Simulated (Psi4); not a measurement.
# ClF (chlorine monofluoride) at HF/cc-pVTZ, part 2 of 2

Psi4 1.11.

**3. The triplet at the same level**

The input, calc.py:

```python
import psi4

psi4.set_memory('2200 MB')
psi4.set_num_threads(1)
psi4.core.set_output_file('output.dat', False)

mol = psi4.geometry("""
0 3
F      0.000000     0.000000     0.031290
Cl     0.000000     0.000000     1.650960
symmetry c1
no_reorient
no_com
""")

psi4.set_options({
    'reference': 'uhf',
    'puream': True,
    'e_convergence': 1e-09,
    'd_convergence': 1e-08,
    'scf_type': 'pk',
    'maxiter': 100,
})

e, wfn = psi4.gradient("hf/cc-pVTZ", return_wfn=True)
psi4.oeprop(wfn, "LOWDIN_CHARGES", "DIPOLE", "WIBERG_LOWDIN_INDICES", title="HF")
print('gradient / Eh bohr^-1')
print(e.np.round(6))
print(f'energy = {wfn.energy():.10f} Eh')
for k, v in sorted(psi4.core.scalar_variables().items()):
    print(f'{k:45s} {v:18.10f}')
```

Command:

```console
python calc.py
```

output.dat:

```text
gradient() will perform analytic gradient computation.

   => Loading Basis Set <=

    Name: CC-PVTZ
    Role: ORBITAL
    Keyword: BASIS

         ---------------------------------------------------------
                                   SCF
                              UHF Reference
                        1 Threads,   2098 MiB Core
         ---------------------------------------------------------

  ==> Geometry <==

    Molecular point group: c1
    Full point group: C_inf_v

    Geometry (in Angstrom), charge = 0, multiplicity = 3:

       Center              X                  Y                   Z               Mass
    ------------   -----------------  -----------------  -----------------  -----------------
         F            0.000000000000     0.000000000000     0.031290000000    18.998403162730
         CL           0.000000000000     0.000000000000     1.650960000000    34.968852682000

  Running in c1 symmetry.

  Rotational constants: A = ************  B =      0.17683  C =      0.17683 [cm^-1]
  Rotational constants: A = ************  B =   5301.24613  C =   5301.24613 [MHz]
  Nuclear repulsion =   49.988030421326570

  Charge       = 0
  Multiplicity = 3
  Electrons    = 26
  Nalpha       = 14
  Nbeta        = 12

  ==> Algorithm <==

  SCF Algorithm Type is PK.
  DIIS enabled.
  MOM disabled.
  Fractional occupation disabled.
  Guess Type is SAD.
  Energy threshold   = 1.00e-09
  Density threshold  = 1.00e-08
  Integral threshold = 1.00e-12

  ==> Primary Basis <==

  Basis Set: CC-PVTZ
    Blend: CC-PVTZ
    Number of shells: 22
    Number of basis functions: 64
    Number of Cartesian functions: 74
    Spherical Harmonics?: true
    Max angular momentum: 3

  ==> Integral Setup <==

  Using in-core PK algorithm.
   Calculation information:
      Number of atoms:                   2
      Number of AO shells:              22
      Number of primitives:             86
      Number of atomic orbitals:        74
      Number of basis functions:        64

      Integral cutoff                 1.00e-12
      Number of threads:                 1

  Performing in-core PK
  Using 4328480 doubles for integral storage.
  We computed 32131 shell quartets total.
  Whereas there are 32131 unique shell quartets.

  ==> DiskJK: Disk-Based J/K Matrices <==

    J tasked:                  Yes
    K tasked:                  Yes
    wK tasked:                  No
    Memory [MiB]:             1573
    Schwarz Cutoff:          1E-12

  Minimum eigenvalue in the overlap matrix is 1.1405023517E-02.
  Reciprocal condition number of the overlap matrix is 3.4076019350E-03.
    Using symmetric orthogonalization.

  ==> Pre-Iterations <==

  SCF Guess: Superposition of Atomic Densities via on-the-fly atomic UHF (no occupation information).

   -------------------------
    Irrep   Nso     Nmo
   -------------------------
     A         64      64
   -------------------------
    Total      64      64
   -------------------------

  ==> Iterations <==

                        Total Energy        Delta E     RMS |[F,P]|

   @UHF iter SAD:  -558.56169969034102   -5.58562e+02   0.00000e+00
   @UHF iter   1:  -558.74701376531561   -1.85314e-01   4.70180e-03 DIIS/ADIIS
   @UHF iter   2:  -558.77531756118219   -2.83038e-02   3.06249e-03 DIIS/ADIIS
   @UHF iter   3:  -558.78697202660248   -1.16545e-02   7.95896e-04 DIIS/ADIIS
   @UHF iter   4:  -558.78895636358038   -1.98434e-03   2.82036e-04 DIIS/ADIIS
   @UHF iter   5:  -558.78947805344490   -5.21690e-04   1.65190e-04 DIIS/ADIIS
   @UHF iter   6:  -558.78979035000577   -3.12297e-04   1.04665e-04 DIIS/ADIIS
   @UHF iter   7:  -558.78997930235630   -1.88952e-04   4.19968e-05 DIIS
   @UHF iter   8:  -558.79000610764035   -2.68053e-05   8.92392e-06 DIIS
   @UHF iter   9:  -558.79000666726108   -5.59621e-07   2.16287e-06 DIIS
   @UHF iter  10:  -558.79000669438335   -2.71223e-08   4.48514e-07 DIIS
   @UHF iter  11:  -558.79000669517234   -7.88987e-10   1.37706e-07 DIIS
   @UHF iter  12:  -558.79000669527181   -9.94760e-11   5.56679e-08 DIIS
   @UHF iter  13:  -558.79000669529626   -2.44427e-11   2.39504e-08 DIIS
   @UHF iter  14:  -558.79000669530069   -4.43379e-12   6.17839e-09 DIIS
  Energy and wave function converged.

  ==> Post-Iterations <==

   @Spin Contamination Metric:   2.251830641E-02
   @S^2 Expected:                2.000000000E+00
   @S^2 Observed:                2.022518306E+00
   @S   Expected:                1.000000000E+00
   @S   Observed:                1.000000000E+00

    Orbital Energies [Eh]
    ---------------------

    Alpha Occupied:

       1A   -104.957321     2A    -26.303167     3A    -10.676424
       4A     -8.157069     5A     -8.148444     6A     -8.133466
       7A     -1.658314     8A     -1.190336     9A     -0.802889
      10A     -0.734115    11A     -0.705004    12A     -0.576557
      13A     -0.514518    14A     -0.378658

    Alpha Virtual:

      15A      0.422793    16A      0.439995    17A      0.452418
      18A      0.538380    19A      0.560791    20A      0.563344
      21A      0.588321    22A      0.629241    23A      0.759131
      24A      1.005661    25A      1.025426    26A      1.035765
      27A      1.727253    28A      2.014370    29A      2.041862
      30A      2.080303    31A      2.080638    32A      2.137443
      33A      2.158468    34A      2.168655    35A      2.180807
      36A      2.196536    37A      2.300681    38A      2.300929
      39A      2.434156    40A      2.448124    41A      2.466552
      42A      2.479318    43A      2.485292    44A      2.780133
      45A      3.027209    46A      3.053605    47A      3.397737
      48A      4.578502    49A      5.113028    50A      5.126082
      51A      5.841193    52A      7.376267    53A      7.376418
      54A      7.390028    55A      7.390042    56A      7.460837
      57A      7.470648    58A      7.552598    59A      8.860431
      60A      8.860464    61A      9.069881    62A      9.082240
      63A      9.385418    64A     11.092841

    Beta Occupied:

       1A   -104.938387     2A    -26.264671     3A    -10.655941
       4A     -8.122717     5A     -8.114435     6A     -8.104291
       7A     -1.545059     8A     -1.018114     9A     -0.668136
      10A     -0.613658    11A     -0.603162    12A     -0.472275

    Beta Virtual:

      13A     -0.040160    14A      0.139573    15A      0.467612
      16A      0.497267    17A      0.502371    18A      0.580659
      19A      0.646625    20A      0.647104    21A      0.670056
      22A      0.706359    23A      0.813037    24A      1.052015
      25A      1.060251    26A      1.113407    27A      1.757010
      28A      2.068857    29A      2.069930    30A      2.109536
      31A      2.109565    32A      2.201902    33A      2.215852
      34A      2.215858    35A      2.222832    36A      2.226648
      37A      2.356211    38A      2.356212    39A      2.501020
      40A      2.501241    41A      2.501941    42A      2.515276
      43A      2.517025    44A      2.832837    45A      3.085836
      46A      3.088625    47A      3.446983    48A      4.628506
      49A      5.146813    50A      5.158059    51A      5.912834
      52A      7.402875    53A      7.402888    54A      7.404062
      55A      7.404062    56A      7.500718    57A      7.504161
      58A      7.597491    59A      8.895116    60A      8.895122
      61A      9.141037    62A      9.142969    63A      9.464545
      64A     11.121804

    Final Occupation by Irrep:
              A
    DOCC [    12 ]
    SOCC [     2 ]
    NA   [    14 ]
    NB   [    12 ]

  @UHF Final Energy:  -558.79000669530069

   => Energetics <=

    Nuclear Repulsion Energy =             49.9880304213265703
    One-Electron Energy =                -873.4989482588624696
    Two-Electron Energy =                 264.7209111422351384
    Total Energy =                       -558.7900066953006899

  UHF NO Occupations:
  HONO-2 :   12  A 1.9949456
  HONO-1 :   13  A 1.0000000
  HONO-0 :   14  A 1.0000000
  LUNO+0 :   15  A 0.0050544
  LUNO+1 :   16  A 0.0028365
  LUNO+2 :   17  A 0.0020738
  LUNO+3 :   18  A 0.0008952

Computation Completed

Properties will be evaluated at   0.000000,   0.000000,   0.000000 [a0]

Properties computed using the SCF density matrix

 Multipole Moments:

 ------------------------------------------------------------------------------------
     Multipole            Electronic (a.u.)      Nuclear  (a.u.)        Total (a.u.)
 ------------------------------------------------------------------------------------

 L = 1.  Multiply by 2.5417464519 to convert [e a0] to [Debye]
 Dipole X            :          0.0000000            0.0000000            0.0000000
 Dipole Y            :          0.0000000            0.0000000            0.0000000
 Dipole Z            :        -52.9569558           53.5698239            0.6128681
 Magnitude           :                                                    0.6128681

 ------------------------------------------------------------------------------------

	total time  =          5 seconds =       0.08 minutes

         ------------------------------------------------------------
                                   SCF GRAD
         ------------------------------------------------------------

  ==> Geometry <==

    Molecular point group: c1
    Full point group: C_inf_v

    Geometry (in Angstrom), charge = 0, multiplicity = 3:

       Center              X                  Y                   Z               Mass
    ------------   -----------------  -----------------  -----------------  -----------------
         F            0.000000000000     0.000000000000     0.031290000000    18.998403162730
         CL           0.000000000000     0.000000000000     1.650960000000    34.968852682000

  Nuclear repulsion =   49.988030421326570

  ==> Basis Set <==

  Basis Set: CC-PVTZ
    Blend: CC-PVTZ
    Number of shells: 22
    Number of basis functions: 64
    Number of Cartesian functions: 74
    Spherical Harmonics?: true
    Max angular momentum: 3

  ==> DirectJKGrad: Integral-Direct SCF Gradients <==

    Gradient:                    1
    J tasked:                  Yes
    K tasked:                  Yes
    wK tasked:                  No
    Integrals threads:           1
    Schwarz Cutoff:          1E-12

  -Total Gradient:
     Atom            X                  Y                   Z
    ------   -----------------  -----------------  -----------------
       1        0.000000000000    -0.000000000000     0.155042042896
       2       -0.000000000000     0.000000000000    -0.155042042908

	total time  =          9 seconds =       0.15 minutes

Properties will be evaluated at   0.000000,   0.000000,   0.000000 [a0]

Properties computed using the HF density matrix

 Multipole Moments:

 ------------------------------------------------------------------------------------
     Multipole            Electronic (a.u.)      Nuclear  (a.u.)        Total (a.u.)
 ------------------------------------------------------------------------------------

 L = 1.  Multiply by 2.5417464519 to convert [e a0] to [Debye]
 Dipole X            :          0.0000000            0.0000000            0.0000000
 Dipole Y            :          0.0000000            0.0000000            0.0000000
 Dipole Z            :        -52.9569558           53.5698239            0.6128681
 Magnitude           :                                                    0.6128681

 ------------------------------------------------------------------------------------
  Lowdin Charges: (a.u.)
   Center  Symbol    Alpha    Beta     Spin     Total
       1     F     4.86646  4.39939  0.46707 -0.26585
       2    CL     9.13354  7.60061  1.53293  0.26585

  Total alpha = 14.00000, Total beta = 12.00000, Total charge = -0.00000

  Wiberg Bond Indices using Orthogonal Lowdin Orbitals:

  Total Bond Index:
  Irrep: 1 Size: 2 x 2

                 1                   2

    1     0.00000000000000     1.49963814976122
    2     1.49963814976122     0.00000000000000

  Alpha Contribution:
  Irrep: 1 Size: 2 x 2

                 1                   2

    1     0.00000000000000     0.58557545226682
    2     0.58557545226682     0.00000000000000

  Beta Contribution:
  Irrep: 1 Size: 2 x 2

                 1                   2

    1     0.00000000000000     0.91406269749440
    2     0.91406269749440     0.00000000000000

  Atomic Valences:

 #  #
 Irrep: 1
      1:    1.499638149761219
      2:    1.499638149761219
```

Standard output:

```text
gradient / Eh bohr^-1
[[ 0.       -0.        0.155042]
 [-0.        0.       -0.155042]]
energy = -558.7900066953 Eh
CURRENT ENERGY                                   -558.7900066953
CURRENT REFERENCE ENERGY                         -558.7900066953
DD SOLVATION ENERGY                                 0.0000000000
HF KINETIC ENERGY                                 559.2514030525
HF POTENTIAL ENERGY                             -1118.0414097478
HF TOTAL ENERGY                                  -558.7900066953
HF VIRIAL RATIO                                     1.9991749751
NUCLEAR REPULSION ENERGY                           49.9880304213
ONE-ELECTRON ENERGY                              -873.4989482589
PCM POLARIZATION ENERGY                             0.0000000000
PE ENERGY                                           0.0000000000
SCF ITERATION ENERGY                             -558.7900066953
SCF ITERATIONS                                     14.0000000000
SCF TOTAL ENERGY                                 -558.7900066953
TWO-ELECTRON ENERGY                               264.7209111422
```

Run time: 18 s. Hardware: 1 thread of Intel Xeon at 2.50GHz (Skylake/Cascade Lake), shared host; peak memory 0.42 GiB.

**4. Results**

What follows sums up all 2 parts.

At HF/cc-pVTZ:

| quantity | value |
| --- | --- |
| singlet: total energy | -558.90132 Eh |
| singlet: dipole moment | 1.18 D |
| singlet: HOMO energy | -13.34 eV |
| singlet: LUMO energy | 1.89 eV |
| singlet: HOMO–LUMO gap | 15.23 eV |
| singlet: largest force on an atom | 1.048 eV/Å |
| triplet: total energy | -558.79001 Eh |
| triplet: dipole moment | 1.56 D |
| triplet: HOMO energy (highest over α and β) | -10.30 eV |
| triplet: LUMO energy (lowest over α and β) | -1.09 eV |
| triplet: ⟨S²⟩ | 2.023 |
| triplet: largest force on an atom | 7.973 eV/Å |
| vertical energy of the triplet above the singlet | 3.029 eV |

**Reading.** At this shape the triplet lies 3.03 eV (70 kcal/mol) above the singlet. The largest force (singlet) is 1.05 eV/Å: the shape isn't a stationary point for this species at this level. At HF/cc-pVTZ: Experiment gives 0.88 D for the dipole moment (NIST CCCBDB), so the computed value is 0.30 D (34 %) too high.
